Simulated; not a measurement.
**Computed properties of Ni**

Ni:
```xyz
1
Lattice="0.0000 1.7398 1.7398 1.7398 0.0000 1.7398 1.7398 1.7398 0.0000" Properties=species:S:1:pos:R:3 pbc="T T T"
Ni     0.0000     0.0000     0.0000
```
The run is spin-polarised; directions of the spins, atom by atom: ↓.

Space group Fm-3m (No. 225), fcc (Cu type); conventional cell a = b = c = 3.4796 Å, α = β = γ = 90.00°.

Method: DFT-r²SCAN with PAW potentials. Geometry: relaxed at this level of theory. Other levels are named where they apply.

### Cell and energy

- Volume per atom: 10.53 Å³
- Density: 9.25 g/cm³

### Electronic structure

Electronic character: metallic (no gap)
Density of states at the Fermi level: 1.1 states/eV per atom (mean over ±0.08 eV)

### Magnetism

* **Magnetic order**: ferromagnetic
* **Net moment**: 0.75 μB per atom

### Mechanics

Bulk modulus (Birch–Murnaghan fit): 216 GPa
Pressure derivative B′: 4.7

Measured values beside these (the calculation is for a static lattice, so differences also hold thermal and zero-point effects unless the basis says static lattice):

| quantity | measured | r²SCAN | basis and source |
|---|---|---|---|
| a (Å) | 3.508 | 3.480 | static lattice; 0 K; static lattice: zero-point anharmonic expansion removed; as given in Daniel Mejia-Rodriguez, S. B. Trickey, Physical review. B. (2018), arXiv:1807.09216 |
| B₀ (GPa) | 192 | 216 | static lattice; 0 K; 0 K value with the zero-point phonon effect removed; as given in Daniel Mejia-Rodriguez, S. B. Trickey, Physical review. B. (2018), arXiv:1807.09216 |

The r²SCAN relaxation kept the symmetry of its start. Magnetic state: ferromagnetic, the only order tried (the two starts compared differ only in the sign of the moment and are equivalent), not a proven ground state. Textbook magnetic order: ferromagnetic. Other orbital occupations within this spin state were not tried. For itinerant 3d metals, meta-GGAs of the SCAN family and hybrids are commonly reported to give too large moments.

Potentials: the earlier of the program's two PAW sets. The files were generated under PBE; for other functionals the program regenerates the frozen cores, and for LDA and PBEsol the local potential too.
